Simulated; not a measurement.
# AlNaH₂ (singlet): correlated methods under varied settings at scale of all distances = 0.889

What do other methods and options give for AlNaH₂ (singlet) at this geometry, and how long do they take?

Computed with an electronic-structure code, Gaussian basis. Level: the settings change from run to run.

38 further runs of the same task are left out: 24 for a known fault of the program, 12 that didn't finish, 2 set aside as unsound or not needed.

## (1) The geometry

The geometry derives from a PBE0/def2-TZVP stationary point (not a proven minimum). All distances are scaled together.

4 atoms, charge 0, spin multiplicity 1.

Atoms are counted from 1 here; the program's logs count them from 0.

Bond lengths: Al1–Na2 2.581 Å, Al1–H3 1.439 Å, Al1–H4 1.439 Å. Angles: Na2–Al1–H3 125.9°, Na2–Al1–H4 125.9°, H3–Al1–H4 108.1°.

## (2) CCSDT(Q)/B on RHF/def2-SVP

Input file in.yaml:

```yaml
crystal:
  periodic: [false, false, false]
  atoms:
    - {symbol: Al, position_ang: [0.000000, 0.000000, 1.108508]}
    - {symbol: Na, position_ang: [0.000000, 0.000000, -1.472215]}
    - {symbol: H, position_ang: [0.000000, 1.165011, 1.952807]}
    - {symbol: H, position_ang: [0.000000, -1.165011, 1.952807]}
basis:
  gaussian: {orbitals: def2-SVP}
magnetization: {spin_polarized: false}
correlation: {method: ccsdt_q_b, electrons: outside_noble_gas}
```

Started as:

```console
$ dft run in.yaml --threads 1 --pin off --events-out ev --progress --plain --max-ram 2393MiB
```

Output, shortened:

```text
Functional definition: HF
  name "HF"
  cite "Fock, Z. Phys. 61, 126 (1930) doi:10.1007/BF01340294"
  parent pbe
[...]
687 factors; integrals over basis functions are off by at most 2.3e-7 eV
[...]
mean field -11013.30596420 eV, -404.7315290973 hartree, gradient 1.4e-6 eV, S^2 0.000000; 0 other end points of the search recorded, 0 dependent functions left out; unrestricted orbitals would lower it
10 core orbitals not correlated: weight in the atoms' cores, before any rotation towards them, 1.000 or more for the frozen orbitals, at most 0.000 for the correlated occupied ones
reference -11013.30596420 eV, -404.7315290973 hartree; 3, 3 occupied and 30, 30 virtual orbitals, 687 factors
second order -2.11149925 eV of doubles, -0.00000000 eV of singles
cycle   1  -2.57435748 eV  change   -4.6e-1 eV  update   6.7e-2
[...]
cycle  15  -2.84058837 eV  change    3.5e-8 eV  update   4.0e-7
perturbative correction -0.00172079 eV, -0.0000632380 hartree
Total energy: -11016.14827336 eV, -404.8359820326 hartree
```

Wall time 2.2 s (1 thread of Arm Neoverse N1, shared host).

From the report: correlation -2.8423 eV; T1 0.011; largest double amplitude 0.12.

## (3) HF/cc-pVDZ

in.yaml, as its differences from that of step 2:

```diff
@@ -8,4 +8,5 @@
 basis:
-  gaussian: {orbitals: def2-SVP}
+  gaussian: {orbitals: cc-pVDZ}
 magnetization: {spin_polarized: false}
-correlation: {method: ccsdt_q_b, electrons: outside_noble_gas}
+hamiltonian: {xc: hf}
+output: {orbitals: {seedname: orbitals}}
```

Same command.

Output:

```text
Functional definition: HF
  name "HF"
  cite "Fock, Z. Phys. 61, 126 (1930) doi:10.1007/BF01340294"
  parent pbe
  exchange = exact_x
  correlation = 0
433 factors; integrals over basis functions are off by at most 8.9e-4 eV
mean field evaluation 1: about -11016.6954 eV, gradient 7.7e0 eV
mean field evaluation 2: about -11016.7045 eV, gradient 7.7e0 eV
mean field evaluation 4: about -11017.0879 eV, gradient 3.0e-1 eV
mean field evaluation 8: about -11017.0890 eV, gradient 9.2e-4 eV
mean field -11017.08901593 eV, -404.8705536842 hartree, gradient 9.1e-6 eV, S^2 0.000000; 0 other end points of the search recorded, 0 dependent functions left out
reference -11017.08901593 eV, -404.8705536842 hartree; 13, 13 occupied and 33, 33 virtual orbitals, 433 factors
Total energy: -11017.08901593 eV, -404.8705536842 hartree
```

Run time: 0.48 s. Hardware: 1 thread of Arm Neoverse N1, shared host.

## (4) NEVPT2(8,5)/cc-pVDZ

in.yaml, as its differences from that of step 3:

```diff
@@ -9,4 +9,2 @@
   gaussian: {orbitals: cc-pVDZ}
-magnetization: {spin_polarized: false}
-hamiltonian: {xc: hf}
-output: {orbitals: {seedname: orbitals}}
+correlation: {method: sc_nevpt2, electrons: valence, active_space: {window: {electrons: 8, orbitals: 5}}}
```

The command is unchanged.

Output:

```text
Functional definition: HF
  name "HF"
  cite "Fock, Z. Phys. 61, 126 (1930) doi:10.1007/BF01340294"
  parent pbe
  exchange = exact_x
  correlation = 0
433 factors; integrals over basis functions are off by at most 8.9e-4 eV
mean field evaluation 1: about -11016.6954 eV, gradient 7.7e0 eV
mean field evaluation 2: about -11016.7045 eV, gradient 7.7e0 eV
mean field evaluation 4: about -11017.0879 eV, gradient 3.0e-1 eV
mean field evaluation 8: about -11017.0890 eV, gradient 9.2e-4 eV
mean field -11017.08901593 eV, -404.8705536842 hartree, gradient 4.6e-6 eV, S^2 0.000000; 0 other end points of the search recorded, 0 dependent functions left out; unrestricted orbitals would lower it
reference -11017.08901593 eV, -404.8705536842 hartree; 13, 13 occupied and 33, 33 virtual orbitals, 433 factors
state -11017.47286737 eV, -404.8846599644 hartree
state -11017.47286737 eV, -404.8846599644 hartree; corrected -11019.05000739 eV, -404.9426187913 hartree
WARN: 3 active orbitals are nearly empty or full. The corrections depend on them more than the energy does, and are more stable in an active space without them
Total energy: -11019.05000739 eV, -404.9426187913 hartree
```

Run time: 1.8 s. Hardware: 1 thread of Arm Neoverse N1, shared host.

From the report: 9 determinants; active occupations 2.00, 2.00, 2.00, 1.92, 0.08. The report marks this result as in doubt.

## (5) NEVPT2(2,10)/cc-pVDZ

in.yaml, as its differences from that of step 4:

```diff
@@ -9,2 +9,3 @@
   gaussian: {orbitals: cc-pVDZ}
-correlation: {method: sc_nevpt2, electrons: valence, active_space: {window: {electrons: 8, orbitals: 5}}}
+correlation: {method: sc_nevpt2, electrons: outside_noble_gas, active_space: {window: {electrons: 2, orbitals: 10}}}
+scf: {lower_state_search: light}
```

Same command.

Output:

```text
Functional definition: HF
  name "HF"
  cite "Fock, Z. Phys. 61, 126 (1930) doi:10.1007/BF01340294"
  parent pbe
  exchange = exact_x
  correlation = 0
433 factors; integrals over basis functions are off by at most 8.9e-4 eV
mean field evaluation 1: about -11016.6954 eV, gradient 7.7e0 eV
mean field evaluation 2: about -11016.7045 eV, gradient 7.7e0 eV
mean field evaluation 4: about -11017.0879 eV, gradient 3.0e-1 eV
mean field evaluation 8: about -11017.0890 eV, gradient 9.2e-4 eV
mean field -11017.08901593 eV, -404.8705536842 hartree, gradient 4.6e-6 eV, S^2 0.000000; 0 other end points of the search recorded, 0 dependent functions left out; unrestricted orbitals would lower it
reference -11017.08901593 eV, -404.8705536842 hartree; 13, 13 occupied and 33, 33 virtual orbitals, 433 factors
state -11017.89603456 eV, -404.9002110721 hartree
state -11017.89603456 eV, -404.9002110721 hartree; corrected -11019.47374820 eV, -404.9581909788 hartree
WARN: 2 active orbitals are nearly empty or full. The corrections depend on them more than the energy does, and are more stable in an active space without them
Total energy: -11019.47374820 eV, -404.9581909788 hartree
```

Run time: 15 s. Hardware: 1 thread of Arm Neoverse N1, shared host.

From the report: 34 determinants; active occupations 1.89, 0.06, 0.03, 0.02, 0.00, 0.00, 0.00, 0.00, 0.00, 0.00. The report marks this result as in doubt.

## (6) CCSDT/cc-pVDZ

in.yaml, as its differences from that of step 5:

```diff
@@ -9,3 +9,6 @@
   gaussian: {orbitals: cc-pVDZ}
-correlation: {method: sc_nevpt2, electrons: outside_noble_gas, active_space: {window: {electrons: 2, orbitals: 10}}}
-scf: {lower_state_search: light}
+magnetization: {spin_polarized: true, initial_magnetization: 0}
+hamiltonian: {xc: {name: B3LYP}}
+correlation: {method: ccsdt, electrons: outside_noble_gas}
+accuracy: high
+output: {forces: true}
```

The command is unchanged.

Output, shortened:

```text
Functional definition: B3LYP
  name "B3LYP"
  cite "Stephens, Devlin, Chabalowski & Frisch, J. Phys. Chem. 98, 11623 (1994) doi:10.1021/j100096a001"
  cite "Becke, Phys. Rev. A 38, 3098 (1988) doi:10.1103/PhysRevA.38.3098"
  cite "Lee, Yang & Parr, Phys. Rev. B 37, 785 (1988) doi:10.1103/PhysRevB.37.785"
  cite "Vosko, Wilk & Nusair, Can. J. Phys. 58, 1200 (1980) doi:10.1139/p80-159"
[...]
989 factors; integrals over basis functions are off by at most 3.0e-9 eV
[...]
mean field -11045.03455135 eV, -405.8975331687 hartree, gradient 3.0e-8 eV, S^2 0.000000; 2 other end points of the search recorded, 0 dependent functions left out
10 core orbitals not correlated: weight in the atoms' cores, before any rotation towards them, 1.000 or more for the frozen orbitals, at most 0.000 for the correlated occupied ones
reference -11016.89964900 eV, -404.8635945781 hartree; 3, 3 occupied and 33, 33 virtual orbitals, 989 factors
second order -2.23112299 eV of doubles, -0.07656809 eV of singles
cycle   1  -2.77343819 eV  change   -4.7e-1 eV  update   6.8e-2
[...]
cycle  26  -3.04402455 eV  change   8.8e-11 eV  update  3.7e-10
[...]
Total energy: -11019.94367355 eV, -404.9754604170 hartree
Atom 0 at     0.000000     0.000000     1.108508 Å, force     0.000000    -0.000000    -1.998237 eV/Å
Atom 1 at     0.000000     0.000000    -1.472215 Å, force     0.000000     0.000000    -1.551855 eV/Å
Atom 2 at     0.000000     1.165011     1.952807 Å, force     0.000000     2.544406     1.775046 eV/Å
Atom 3 at     0.000000    -1.165011     1.952807 Å, force     0.000000    -2.544406     1.775046 eV/Å
Dipole moment:     0.000000     0.000000    -1.239652 e Å
```

It took 1.7 min on 1 thread of Arm Neoverse N1, shared host; peak memory 0.43 GiB.

From the report: ⟨S²⟩ of the determinant 0.000 (pure singlet: 0.00); correlation -3.0440 eV; T1 0.023; largest double amplitude 0.06. The orbitals are Kohn-Sham ones, so correlation energy and T1 don't compare with those on Hartree-Fock orbitals.

## (7) The runs in one table

Where basis and cores are those of an earlier FCI/cc-pVDZ run (-11020.0269 eV), and the state is the same kind, the miss against it is given. † marks a result that the program doubts.

| level | correlated | functions | energy (eV) | from FCI (meV) | time |
| --- | --- | --- | --- | --- | --- |
| CCSDT(Q)/B on RHF/def2-SVP | outside noble gas | 43 | -11016.1483 |  | 2.2 s |
| HF/cc-pVDZ |  | 46 | -11017.0890 | 2937.9 | 0.48 s |
| NEVPT2(8,5)/cc-pVDZ † | valence | 46 | -11019.0500 |  | 1.8 s |
| NEVPT2(2,10)/cc-pVDZ † | outside noble gas | 46 | -11019.4737 | 553.1 | 15 s |
| CCSDT/cc-pVDZ (on B3LYP orbitals) | outside noble gas | 46 | -11019.9437 | 83.2 | 1.7 min |

## (8) Summary of results

```
quantity                                       value
    runs                                           5
quickest                          HF/cc-pVDZ, 0.48 s
 slowest  CCSDT/cc-pVDZ (on B3LYP orbitals), 1.7 min
```

In words: Total energies in different bases, with other cores or another treatment of relativity can't be set against each other. CCSDT/cc-pVDZ (on B3LYP orbitals) took 214 times as long as HF/cc-pVDZ; the jobs differ in more than the method. Among the correlated runs with a miss given, it spans +83 to +553 meV. Hartree-Fock, CASSCF and CASCI lack dynamic correlation by design. Cores frozen from Kohn-Sham orbitals shift the total energy.
